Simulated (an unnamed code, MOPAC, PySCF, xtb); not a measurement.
The molecule Cl2, closed-shell singlet (the spin of the measured ground state).

Constants: fifth-degree fit in 1/R to seven points, most abundant isotopes. In def2 and cc sets the state is the lowest found near the PBE0 minimum, followed along R. The singlet is held restricted. HF and MP2 rows in def2 and cc sets belong to the determinant that coupled cluster picked by its CCSD energy.

The values were computed with the unnamed code (Gaussian basis) for Hartree–Fock, density functionals and correlated methods; MOPAC for PM3, PM6, PM7 (differences of heats of formation); PySCF for 6-31G* rows; xtb for the GFN methods.

```json
[
 {"level": "PM3", "r_e (Å)": "2.035", "ω_e (cm⁻¹)": "596", "ω_e x_e (cm⁻¹)": "1.8", "B_e (cm⁻¹)": "0.233", "D_e (eV)": "-"},
 {"level": "PM6", "r_e (Å)": "1.980", "ω_e (cm⁻¹)": "582", "ω_e x_e (cm⁻¹)": "1.8", "B_e (cm⁻¹)": "0.246", "D_e (eV)": "-"},
 {"level": "PM7", "r_e (Å)": "1.981", "ω_e (cm⁻¹)": "660", "ω_e x_e (cm⁻¹)": "2.6", "B_e (cm⁻¹)": "0.246", "D_e (eV)": "-"},
 {"level": "GFN2-xTB", "r_e (Å)": "2.017", "ω_e (cm⁻¹)": "510", "ω_e x_e (cm⁻¹)": "1.4", "B_e (cm⁻¹)": "0.237", "D_e (eV)": "-"},
 {"level": "HF/aug-cc-pV(T+d)Z", "r_e (Å)": "1.976", "ω_e (cm⁻¹)": "616", "ω_e x_e (cm⁻¹)": "1.9", "B_e (cm⁻¹)": "0.247", "D_e (eV)": "-"},
 {"level": "HF/def2-TZVPP", "r_e (Å)": "1.978", "ω_e (cm⁻¹)": "613", "ω_e x_e (cm⁻¹)": "1.9", "B_e (cm⁻¹)": "0.247", "D_e (eV)": "-"},
 {"level": "HF/aug-cc-pV(Q+d)Z", "r_e (Å)": "1.973", "ω_e (cm⁻¹)": "617", "ω_e x_e (cm⁻¹)": "1.9", "B_e (cm⁻¹)": "0.248", "D_e (eV)": "-"},
 {"level": "HF/def2-QZVPP", "r_e (Å)": "1.973", "ω_e (cm⁻¹)": "617", "ω_e x_e (cm⁻¹)": "1.9", "B_e (cm⁻¹)": "0.248", "D_e (eV)": "-"},
 {"level": "SVWN5/def2-TZVPP", "r_e (Å)": "1.983", "ω_e (cm⁻¹)": "566", "ω_e x_e (cm⁻¹)": "2.1", "B_e (cm⁻¹)": "0.245", "D_e (eV)": "3.60"},
 {"level": "PBE/def2-TZVPP", "r_e (Å)": "2.008", "ω_e (cm⁻¹)": "540", "ω_e x_e (cm⁻¹)": "2.2", "B_e (cm⁻¹)": "0.239", "D_e (eV)": "2.84"},
 {"level": "r2SCAN/def2-TZVPP", "r_e (Å)": "1.996", "ω_e (cm⁻¹)": "555", "ω_e x_e (cm⁻¹)": "2.2", "B_e (cm⁻¹)": "0.242", "D_e (eV)": "2.57"},
 {"level": "B3LYP/6-31G*", "r_e (Å)": "2.042", "ω_e (cm⁻¹)": "520", "ω_e x_e (cm⁻¹)": "2.5", "B_e (cm⁻¹)": "0.231", "D_e (eV)": "-"},
 {"level": "B3LYP/def2-TZVPP", "r_e (Å)": "2.013", "ω_e (cm⁻¹)": "541", "ω_e x_e (cm⁻¹)": "2.1", "B_e (cm⁻¹)": "0.238", "D_e (eV)": "2.40"},
 {"level": "MP2/aug-cc-pV(Q+d)Z", "r_e (Å)": "1.979", "ω_e (cm⁻¹)": "584", "ω_e x_e (cm⁻¹)": "2.3", "B_e (cm⁻¹)": "0.246", "D_e (eV)": "-"},
 {"level": "MP2/def2-QZVPP", "r_e (Å)": "1.979", "ω_e (cm⁻¹)": "586", "ω_e x_e (cm⁻¹)": "2.3", "B_e (cm⁻¹)": "0.246", "D_e (eV)": "-"},
 {"level": "MP2/aug-cc-pV(5+d)Z", "r_e (Å)": "1.976", "ω_e (cm⁻¹)": "588", "ω_e x_e (cm⁻¹)": "2.3", "B_e (cm⁻¹)": "0.247", "D_e (eV)": "-"},
 {"level": "MP2/CBS(aug-cc-pV(Q+d)Z, aug-cc-pV(5+d)Z)", "r_e (Å)": "1.973", "ω_e (cm⁻¹)": "590", "ω_e x_e (cm⁻¹)": "2.2", "B_e (cm⁻¹)": "0.248", "D_e (eV)": "-"},
 {"level": "SCS-MP2/aug-cc-pV(T+d)Z", "r_e (Å)": "2.000", "ω_e (cm⁻¹)": "562", "ω_e x_e (cm⁻¹)": "2.3", "B_e (cm⁻¹)": "0.241", "D_e (eV)": "-"},
 {"level": "SCS-MP2/aug-cc-pV(Q+d)Z", "r_e (Å)": "1.990", "ω_e (cm⁻¹)": "570", "ω_e x_e (cm⁻¹)": "2.4", "B_e (cm⁻¹)": "0.243", "D_e (eV)": "-"},
 {"level": "SCS-MP2/def2-QZVPP", "r_e (Å)": "1.990", "ω_e (cm⁻¹)": "571", "ω_e x_e (cm⁻¹)": "2.4", "B_e (cm⁻¹)": "0.243", "D_e (eV)": "-"},
 {"level": "SCS-MP2/aug-cc-pV(5+d)Z", "r_e (Å)": "1.987", "ω_e (cm⁻¹)": "573", "ω_e x_e (cm⁻¹)": "2.3", "B_e (cm⁻¹)": "0.244", "D_e (eV)": "-"},
 {"level": "CCSD/aug-cc-pV(T+d)Z", "r_e (Å)": "2.000", "ω_e (cm⁻¹)": "563", "ω_e x_e (cm⁻¹)": "2.3", "B_e (cm⁻¹)": "0.241", "D_e (eV)": "2.19"},
 {"level": "CCSD/aug-cc-pV(Q+d)Z", "r_e (Å)": "1.989", "ω_e (cm⁻¹)": "573", "ω_e x_e (cm⁻¹)": "2.4", "B_e (cm⁻¹)": "0.244", "D_e (eV)": "2.29"},
 {"level": "CCSD/def2-QZVPP", "r_e (Å)": "1.989", "ω_e (cm⁻¹)": "574", "ω_e x_e (cm⁻¹)": "2.4", "B_e (cm⁻¹)": "0.244", "D_e (eV)": "2.27"},
 {"level": "CCSD/aug-cc-pV(5+d)Z", "r_e (Å)": "1.985", "ω_e (cm⁻¹)": "577", "ω_e x_e (cm⁻¹)": "2.3", "B_e (cm⁻¹)": "0.245", "D_e (eV)": "2.34"},
 {"level": "CCSD(T)/aug-cc-pV(T+d)Z", "r_e (Å)": "2.009", "ω_e (cm⁻¹)": "545", "ω_e x_e (cm⁻¹)": "2.6", "B_e (cm⁻¹)": "0.239", "D_e (eV)": "2.37"},
 {"level": "CCSD(T)/def2-TZVPP", "r_e (Å)": "2.009", "ω_e (cm⁻¹)": "546", "ω_e x_e (cm⁻¹)": "2.6", "B_e (cm⁻¹)": "0.239", "D_e (eV)": "2.30"},
 {"level": "CCSD(T)/def2-QZVPP", "r_e (Å)": "1.996", "ω_e (cm⁻¹)": "558", "ω_e x_e (cm⁻¹)": "2.6", "B_e (cm⁻¹)": "0.242", "D_e (eV)": "2.46"},
 {"level": "CCSD(T)/CBS(def2-TZVPP, def2-QZVPP)", "r_e (Å)": "1.991", "ω_e (cm⁻¹)": "563", "ω_e x_e (cm⁻¹)": "2.6", "B_e (cm⁻¹)": "0.243", "D_e (eV)": "2.56"},
 {"level": "CCSD(T)/CBS(aug-cc-pV(Q+d)Z, aug-cc-pV(5+d)Z)", "r_e (Å)": "1.989", "ω_e (cm⁻¹)": "565", "ω_e x_e (cm⁻¹)": "2.6", "B_e (cm⁻¹)": "0.244", "D_e (eV)": "2.59"}
]
```

D_e counts from each atom's lowest state at the same level, without counterpoise or zero-point energy.

Frozen-core correlation. CBS(a, b) extrapolates the correlation energy as X⁻³ and adds the Hartree–Fock energy of set b. Rows in 6-31G* carry no dispersion term and start afresh at each structure (6-31G* with six Cartesian d functions). The state that PM3, PM6, PM7 reach isn't checked; PM7 holds dispersion and hydrogen-bond terms.

Measured for the ground state: r_e 1.9879 Å [Huber and Herzberg (1979), NIST Chemistry WebBook]. ω_e 559.75 cm-1, ω_e x_e 2.6943 cm-1, B_e 0.24415 cm-1, α_e 0.001516 cm-1 [Irikura, J. Phys. Chem. Ref. Data 36, 389 (2007)]. D_0 2.479 eV [from 0 K enthalpies of formation in NIST CCCBDB].

The unnamed code is an electronic-structure program.
